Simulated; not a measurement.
System: PbCl2 (Pnma, No. 62). Method: PBE (PAW).

Numerical settings: plane-wave cutoff 520 eV, 8×6×4 k mesh (along the axes of the cell as run), Fermi–Dirac smearing 0.01 eV, scalar-relativistic PAW data made under PBE.

Response to compression and expansion:

Shape and atoms are relaxed at each volume.

```tsv
V (Å³/atom)	P (GPa)	direct gap at Γ (eV)	smallest gap on the k mesh (eV)
27.097	0.80	4.252	3.832
27.661	0.35	4.258	3.792
28.226	0.01	4.236	3.748
28.790	-0.26	4.164	3.710
29.355	-0.43	4.094	3.675
```

The fundamental gap (3.75 eV at the equilibrium volume, with added k points) lies elsewhere than Γ–Γ.

Measured, for comparison: band gap 4.86 eV (temperature not stated, not corrected to a static lattice; as tabulated in Jishi et al. (2016), arXiv:1606.03425).

Note: the volume lies 8 % above that of the published cell; the bulk modulus comes from volumes at which shape and atoms were relaxed.

Spin–orbit coupling is not included; with these elements it can move the gap by several tenths of an eV or more.

The program is an electronic-structure code.
